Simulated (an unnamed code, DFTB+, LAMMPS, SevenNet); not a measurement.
Ladder of methods for the elastic constant C13 of α-quartz (SiO2)

Reference value: 11.8 GPa (measured, 298 K, not corrected to a static lattice, C14's sign depends on the axes; as tabulated in Xie et al. (2023), arXiv:2212.00284).

```csv
level (code),value (GPa),cell (Å³/atom)
"ionic model pedone2006 (rigid ions, LAMMPS)",11.8,12.68
"ionic model sierka1997 (shell model, LAMMPS)",28.7,12.62
"ionic model teter-deng-du (rigid ions, LAMMPS)",3.47,13.50
DFTB Si–O set cp2k-nonscc-sid (DFTB+),1.80,12.29
SevenNet-0,13.3,13.37
PBEsol (unnamed code),…,12.84
```

Problem. Some entries are withheld; supply them.

Solution. 
- PBEsol (unnamed code), value (GPa): 7.88

Differences against the reference: ionic model pedone2006 0.0 %, ionic model sierka1997 +143 %, ionic model teter-deng-du -71 %, DFTB Si–O set cp2k-nonscc-sid -85 %, SevenNet-0 +12.7 %, PBEsol -33 %.

The reference is not for a static lattice or low temperature, so close values are not ranked against it. Off by more than 25 %, or 35 % on the side where a correction would as a rule narrow the miss (bounds picked here): ionic model sierka1997 (+143 %), DFTB Si–O set cp2k-nonscc-sid (-85 %), ionic model teter-deng-du (-71 %), PBEsol (-33 %).

The measured value isn't corrected to a static lattice, so vibrations enter the comparison.  DFTB Si–O set cp2k-nonscc-sid: this tight-binding set is not self-consistent in the charges. Each level is taken at its own relaxed cell. The unnamed code's density-functional and Hartree–Fock values are scalar-relativistic unless marked +SOC, with PAW data made under PBE.

Empirical potentials (ionic model pedone2006, ionic model sierka1997, ionic model teter-deng-du) are fitted to chosen data: where that held the value shown, agreement is built in, and what lay outside the fit can be far off. Machine-learned potentials (SevenNet-0) are trained on DFT data: a solid inside that data is no test of them.

Differences are worked out from the printed values.
